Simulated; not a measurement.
# CHSi (doublet): from Hartree-Fock to the top rungs at distance Si1–C2 = 3.058 Å, 6-31G, part 2 of 2

Gaussian basis; 6-31G, core rule «outside noble gas», up to 6 orbitals frozen. Earlier steps stand in the parts before.

### Step 10. CASSCF and MRCISD+Q, 3 electrons in 3 orbitals

Input file in.yaml:

```yaml
crystal:
  periodic: [false, false, false]
  atoms:
    - {symbol: Si, position_ang: [0.000000, 0.000000, 2.398474]}
    - {symbol: C, position_ang: [0.000000, 0.000000, -0.659526]}
    - {symbol: H, position_ang: [0.000000, 0.000000, -1.738949]}
basis:
  gaussian: {orbitals: 6-31G}
magnetization: {spin_polarized: false, initial_magnetization: 1}
correlation: {method: fic_mrcisd_q, electrons: outside_noble_gas, active_space: {window: {electrons: 3, orbitals: 3}}}
```

Started as:

```sh
$ dft run in.yaml --threads 1 --pin off --events-out ev --progress --plain --max-ram 2393MiB
```

Output (excerpt; [...] marks lines left out):

```text
Functional definition: HF
  name "HF"
  cite "Fock, Z. Phys. 61, 126 (1930) doi:10.1007/BF01340294"
  parent pbe
[...]
299 factors; integrals over basis functions are off by at most 3.1e-4 eV
[...]
mean field -8899.05975111 eV, -327.0344138539 hartree, gradient 1.8e-6 eV, S^2 0.750000; 18 other end points of the search recorded, 0 dependent functions left out
reference -8899.05975111 eV, -327.0344138539 hartree; 11, 10 occupied and 13, 14 virtual orbitals, 299 factors
state -8900.57984201 eV, -327.0902761642 hartree
contracted CI cycle   1: correlation 0.00000000 eV, 0.0000000000 hartree, residual 1.01e1 eV
contracted CI cycle   2: correlation -2.26449938 eV, -0.0832188174 hartree, residual 1.79e0 eV
contracted CI cycle   3: correlation -2.36026637 eV, -0.0867381891 hartree, residual 5.80e-1 eV
contracted CI cycle   4: correlation -2.37082809 eV, -0.0871263253 hartree, residual 2.40e-1 eV
contracted CI cycle   5: correlation -2.37350595 eV, -0.0872247349 hartree, residual 1.58e-1 eV
contracted CI cycle   6: correlation -2.37454112 eV, -0.0872627765 hartree, residual 1.01e-1 eV
contracted CI cycle   7: correlation -2.37493105 eV, -0.0872771062 hartree, residual 4.84e-2 eV
contracted CI cycle   8: correlation -2.37501877 eV, -0.0872803299 hartree, residual 2.44e-2 eV
contracted CI cycle   9: correlation -2.37504181 eV, -0.0872811768 hartree, residual 1.21e-2 eV
contracted CI cycle  10: correlation -2.37504628 eV, -0.0872813408 hartree, residual 4.44e-3 eV
contracted CI cycle  11: correlation -2.37504686 eV, -0.0872813623 hartree, residual 1.46e-3 eV
state -8900.57984201 eV, -327.0902761642 hartree; corrected -8903.14113388 eV, -327.1844019044 hartree
Total energy: -8903.14113388 eV, -327.1844019044 hartree
```

Wall time 1.1 s (1 thread of Intel Xeon Platinum 8488C, shared host).

From the report: 5 determinants; active occupations 1.17, 1.00, 0.83.

### Step 11. CASSCF and NEVPT2, 3 electrons in 3 orbitals

in.yaml, as its differences from that of step 10:

```diff
@@ -9,2 +9,2 @@
 magnetization: {spin_polarized: false, initial_magnetization: 1}
-correlation: {method: fic_mrcisd_q, electrons: outside_noble_gas, active_space: {window: {electrons: 3, orbitals: 3}}}
+correlation: {method: sc_nevpt2, electrons: outside_noble_gas, active_space: {window: {electrons: 3, orbitals: 3}}}
```

Launched as before.

Output (excerpt; [...] marks lines left out):

```text
Functional definition: HF
  name "HF"
  cite "Fock, Z. Phys. 61, 126 (1930) doi:10.1007/BF01340294"
  parent pbe
[...]
299 factors; integrals over basis functions are off by at most 3.1e-4 eV
[...]
mean field -8899.05975111 eV, -327.0344138539 hartree, gradient 1.8e-6 eV, S^2 0.750000; 18 other end points of the search recorded, 0 dependent functions left out
reference -8899.05975111 eV, -327.0344138539 hartree; 11, 10 occupied and 13, 14 virtual orbitals, 299 factors
state -8900.57984201 eV, -327.0902761642 hartree
state -8900.57984201 eV, -327.0902761642 hartree; corrected -8902.29972464 eV, -327.1534806852 hartree
Total energy: -8902.29972464 eV, -327.1534806852 hartree
```

Run time: 0.93 s. Hardware: 1 thread of Intel Xeon Platinum 8488C, shared host.

From the report: 5 determinants; active occupations 1.17, 1.00, 0.83.

### Step 12. CASSCF and MRCISD+Q, 9 electrons in 9 orbitals

in.yaml, as its differences from that of step 11:

```diff
@@ -9,2 +9,2 @@
 magnetization: {spin_polarized: false, initial_magnetization: 1}
-correlation: {method: sc_nevpt2, electrons: outside_noble_gas, active_space: {window: {electrons: 3, orbitals: 3}}}
+correlation: {method: fic_mrcisd_q, electrons: outside_noble_gas, active_space: {window: {electrons: 9, orbitals: 9}, shells: [{species: C, l: s, shell: 2}, {species: C, l: p, shell: 2}, {species: H, l: s, shell: 1}, {species: Si, l: s, shell: 3}, {species: Si, l: p, shell: 3}]}}
```

The command is unchanged.

Output (excerpt; [...] marks lines left out):

```text
Functional definition: HF
  name "HF"
  cite "Fock, Z. Phys. 61, 126 (1930) doi:10.1007/BF01340294"
  parent pbe
[...]
493 factors; integrals over basis functions are off by at most 9.1e-8 eV
[...]
mean field -8899.05976088 eV, -327.0344142131 hartree, gradient 1.3e-6 eV, S^2 0.750000; 18 other end points of the search recorded, 0 dependent functions left out
reference -8899.05976088 eV, -327.0344142131 hartree; 11, 10 occupied and 13, 14 virtual orbitals, 493 factors
state -8902.28282079 eV, -327.1528594798 hartree
contracted CI cycle   1: correlation 0.00000000 eV, 0.0000000000 hartree, residual 7.23e0 eV
contracted CI cycle   2: correlation -1.05641178 eV, -0.0388224168 hartree, residual 1.71e0 eV
contracted CI cycle   3: correlation -1.11310722 eV, -0.0409059357 hartree, residual 3.76e-1 eV
contracted CI cycle   4: correlation -1.11576591 eV, -0.0410036410 hartree, residual 9.87e-2 eV
contracted CI cycle   5: correlation -1.11593466 eV, -0.0410098424 hartree, residual 2.66e-2 eV
contracted CI cycle   6: correlation -1.11594739 eV, -0.0410103100 hartree, residual 7.38e-3 eV
contracted CI cycle   7: correlation -1.11594843 eV, -0.0410103482 hartree, residual 1.77e-3 eV
contracted CI cycle   8: correlation -1.11594849 eV, -0.0410103506 hartree, residual 4.50e-4 eV
state -8902.28282079 eV, -327.1528594798 hartree; corrected -8903.43015405 eV, -327.1950231998 hartree
Total energy: -8903.43015405 eV, -327.1950231998 hartree
Checks for a lower state left out: starts, orbital_swaps
```

It took 6 s on 1 thread of Intel Xeon Platinum 8488C, shared host; peak memory 0.33 GiB.

From the report: 3,960 determinants; active occupations 1.98, 1.96, 1.62, 1.25, 0.98, 0.75, 0.38, 0.06, 0.02.

### Step 13. CASSCF and NEVPT2, 9 electrons in 9 orbitals

Input file in.yaml:

```yaml
crystal:
  periodic: [false, false, false]
  atoms:
    - {symbol: Si, position_ang: [0.000000, 0.000000, 2.398474]}
    - {symbol: C, position_ang: [0.000000, 0.000000, -0.659526]}
    - {symbol: H, position_ang: [0.000000, 0.000000, -1.738949]}
basis:
  gaussian: {orbitals: 6-31G}
magnetization: {spin_polarized: false, initial_magnetization: 1}
correlation: {method: sc_nevpt2, electrons: outside_noble_gas, active_space: {window: {electrons: 9, orbitals: 9}, shells: [{species: C, l: s, shell: 2}, {species: C, l: p, shell: 2}, {species: H, l: s, shell: 1}, {species: Si, l: s, shell: 3}, {species: Si, l: p, shell: 3}]}}
```

Launched as before.

Output (excerpt; [...] marks lines left out):

```text
Functional definition: HF
  name "HF"
  cite "Fock, Z. Phys. 61, 126 (1930) doi:10.1007/BF01340294"
  parent pbe
[...]
493 factors; integrals over basis functions are off by at most 9.1e-8 eV
[...]
mean field -8899.05976088 eV, -327.0344142131 hartree, gradient 1.3e-6 eV, S^2 0.750000; 18 other end points of the search recorded, 0 dependent functions left out
reference -8899.05976088 eV, -327.0344142131 hartree; 11, 10 occupied and 13, 14 virtual orbitals, 493 factors
state -8902.28282079 eV, -327.1528594798 hartree
state -8902.28282079 eV, -327.1528594798 hartree; corrected -8903.09512357 eV, -327.1827110567 hartree
Total energy: -8903.09512357 eV, -327.1827110567 hartree
Checks for a lower state left out: starts, orbital_swaps
```

It took 4.5 s on 1 thread of Intel Xeon Platinum 8488C, shared host.

From the report: 3,960 determinants; active occupations 1.98, 1.96, 1.62, 1.25, 0.98, 0.75, 0.38, 0.06, 0.02.

### Step 14. Full CI

Input file in.yaml:

```yaml
crystal:
  periodic: [false, false, false]
  atoms:
    - {symbol: Si, position_ang: [0.000000, 0.000000, 2.398474]}
    - {symbol: C, position_ang: [0.000000, 0.000000, -0.659526]}
    - {symbol: H, position_ang: [0.000000, 0.000000, -1.738949]}
basis:
  gaussian: {orbitals: 6-31G}
magnetization: {spin_polarized: false, initial_magnetization: 1}
correlation: {method: fci, electrons: outside_noble_gas}
```

Launched as before.

Output (excerpt; [...] marks lines left out):

```text
Functional definition: HF
  name "HF"
  cite "Fock, Z. Phys. 61, 126 (1930) doi:10.1007/BF01340294"
  parent pbe
[...]
493 factors; integrals over basis functions are off by at most 9.1e-8 eV
[...]
mean field -8899.05976088 eV, -327.0344142131 hartree, gradient 1.3e-6 eV, S^2 0.750000; 18 other end points of the search recorded, 0 dependent functions left out
determinant -8899.05976088 eV, -327.0344142131 hartree, with singles and doubles -8902.03683972 eV, -327.1438198424 hartree
determinant -8898.89715007 eV, -327.0284383759 hartree, with singles and doubles -8901.77995928 eV, -327.1343796603 hartree
determinant -8897.61963381 eV, -326.9814905192 hartree, with singles and doubles -8902.10801962 eV, -327.1464356555 hartree
determinant -8899.05976088 eV, -327.0344142131 hartree, with singles and doubles -8901.77956814 eV, -327.1343652863 hartree
determinant -8898.89715007 eV, -327.0284383759 hartree, with singles and doubles -8901.84485387 eV, -327.1367644926 hartree
determinant -8897.61963381 eV, -326.9814905192 hartree, with singles and doubles -8902.97089882 eV, -327.1781458811 hartree
unrestricted determinant -8901.07489142 eV, -327.1084688945 hartree, S^2 2.5601
6 core orbitals not correlated: weight in the atoms' cores, before any rotation towards them, 1.000 or more for the frozen orbitals, at most 0.000 for the correlated occupied ones
reference -8899.05976088 eV, -327.0344142131 hartree; 5, 4 occupied and 13, 14 virtual orbitals, 493 factors
state -8903.47362954 eV, -327.1966208944 hartree
6 core orbitals not correlated: weight in the atoms' cores, before any rotation towards them, 1.000 or more for the frozen orbitals, at most 0.000 for the correlated occupied ones
state -8903.47456538 eV, -327.1966552859 hartree
Total energy: -8903.47456538 eV, -327.1966552859 hartree
```

Wall time 6.8 min (1 thread of Intel Xeon Platinum 8488C, shared host); peak memory 0.88 GiB.

From the report: 6,554,240 determinants, symmetry B1.

### Step 15. Full CI in the symmetry of the determinant

in.yaml, as its differences from that of step 14:

```diff
@@ -7,3 +7,3 @@
 basis:
-  gaussian: {orbitals: 6-31G}
+  gaussian: {orbitals: 6-31G, occupation: {up: {"A1": 7, "B1": 2, "B2": 2}, down: {"A1": 7, "B1": 2, "B2": 1}}}
 magnetization: {spin_polarized: false, initial_magnetization: 1}
```

Same command.

Output:

```text
Functional definition: HF
  name "HF"
  cite "Fock, Z. Phys. 61, 126 (1930) doi:10.1007/BF01340294"
  parent pbe
  exchange = exact_x
  correlation = 0
493 factors; integrals over basis functions are off by at most 9.1e-8 eV
mean field evaluation 1: about -8887.2092 eV, gradient 3.6e1 eV
mean field evaluation 2: about -8896.0023 eV, gradient 7.6e0 eV
mean field evaluation 4: about -8899.0385 eV, gradient 1.3e0 eV
mean field evaluation 8: about -8899.0598 eV, gradient 1.5e-4 eV
mean field -8899.05976088 eV, -327.0344142131 hartree, gradient 1.6e-6 eV, S^2 0.750000; 0 other end points of the search recorded, 0 dependent functions left out
mean field evaluation 16: about -8898.5389 eV, gradient 3.8e0 eV
unrestricted determinant -8901.07489142 eV, -327.1084688945 hartree, S^2 2.5601
6 core orbitals not correlated: weight in the atoms' cores, before any rotation towards them, 1.000 or more for the frozen orbitals, at most 0.000 for the correlated occupied ones
reference -8899.05976088 eV, -327.0344142131 hartree; 5, 4 occupied and 13, 14 virtual orbitals, 493 factors
state -8903.47362954 eV, -327.1966208944 hartree
Total energy: -8903.47362954 eV, -327.1966208944 hartree
```

Wall time 55 s (1 thread of Intel Xeon Platinum 8488C, shared host); peak memory 0.77 GiB.

From the report: 6,554,240 determinants, symmetry B2.

### Step 16. Natural occupations

Natural occupations of the FCI state about the gap (report; correlated orbitals 1 to 10): 1.970, 1.947, 1.682, 1.277, 0.911, 0.713, 0.312, 0.120, 0.024, 0.008. The count of effectively unpaired electrons, Σ n²(2 − n)², is 3.31; a single determinant of this spin has 1.

### Step 17. Misses and costs

The yardstick is full CI for this spin, exact in this basis with these frozen cores. Rows without a time come out of other runs: HF, MP2 and CCSD of CCSD(T), CCSDT of CCSDT(Q), CASSCF and MRCISD of the multireference runs. The times of RCCSD(T), UCCSD(T) include forces.

Differences are taken before rounding.

| method | energy from the lowest RHF (meV) | from FCI (meV) | time |
| --- | --- | --- | --- |
| UHF | -2015.1 | +2399.7 |  |
| RMP2 | -2199.3 | +2215.5 |  |
| UMP2 | -3439.1 | +975.7 |  |
| CISD | -2975.2 | +1439.6 | 1 s |
| RCCSD | -3911.1 | +503.7 |  |
| UCCSD | -4222.9 | +191.9 |  |
| RCCSD(T) | -4074.6 | +340.2 | 4 s |
| UCCSD(T) | -4289.3 | +125.5 | 3.3 s |
| BCCD(T) | -4058.7 | +356.1 | 4 s |
| RCCSDT | -4133.3 | +281.5 |  |
| UCCSDT | -4369.4 | +45.5 |  |
| RCCSDT(Q) | -4302.4 | +112.4 | 13 s |
| UCCSDT(Q) | -4385.7 | +29.1 | 8 s |
| CASSCF pair | -1520.1 | +2894.7 |  |
| NEVPT2 pair | -3240.0 | +1174.8 | 0.93 s |
| MRCISD pair | -3895.1 | +519.7 |  |
| MRCISD+Q pair | -4081.4 | +333.4 | 1.1 s |
| CASSCF valence | -3223.1 | +1191.7 |  |
| NEVPT2 valence | -4035.4 | +379.4 | 4.5 s |
| MRCISD valence | -4339.0 | +75.8 |  |
| MRCISD+Q valence | -4370.4 | +44.4 | 6 s |
| FCI | -4414.8 | 0 | 6.8 min |

Among the levels timed on like hardware and quicker than the yardstick, those that no quicker one beats, quickest first: NEVPT2 pair (0.93 s, +1174.8 meV); MRCISD+Q pair (1.1 s, +333.4 meV); UCCSD(T) (3.3 s, +125.5 meV); MRCISD+Q valence (6 s, +44.4 meV); UCCSDT(Q) (8 s, +29.1 meV).

Left out of the table: RHF (another determinant or state than the rows shown).

The program flags RCCSD(T), BCCD(T), RCCSDT(Q) as in doubt (see the logs), so those rows may rest on another solution; read them beside their warnings.

### Step 18. Results

The summary covers parts 1 to 2.

| quantity | value |
| --- | --- |
| FCI below the RHF energy | -4.4148 eV |
| RMP2 from FCI | +2215.5 meV |
| UMP2 from FCI | +975.7 meV |
| RCCSD from FCI | +503.7 meV |
| RCCSD(T) from FCI | +340.2 meV |
| UCCSD(T) from FCI | +125.5 meV |
| RCCSDT(Q) from FCI | +112.4 meV |
| UCCSDT(Q) from FCI | +29.1 meV |
| NEVPT2 pair from FCI | +1174.8 meV |
| MRCISD+Q pair from FCI | +333.4 meV |
| NEVPT2 valence from FCI | +379.4 meV |
| levels within 1 kcal/mol (43 meV) | UCCSDT(Q) |
| T1 diagnostic | 0.278 |
| effectively unpaired electrons | 3.31 |

What this shows: RCCSD(T) lands +340.2 meV from the yardstick (7.7 % of the correlation energy). CCSD(T) misses by +340.2 meV on the restricted determinant and by +125.5 meV on the unrestricted one; the two need not hold the same state or core. With 3.3 effectively unpaired electrons against 1 the state is strongly multireference. Of the multireference levels listed MRCISD+Q valence comes nearest in total energy (+44.4 meV), which doesn't show that its space is the better one. Coupled cluster took another determinant than the lowest Hartree-Fock one. These misses are within one basis, not against nature; the frozen cores of restricted and unrestricted runs differ, which can shift their rows.

For cost: UCCSDT(Q) gets within 29.1 meV in 8 s, where FCI took 6.8 min; the quickest level in the cost chart, NEVPT2 pair, takes 0.93 s and misses by 1174.8 meV.
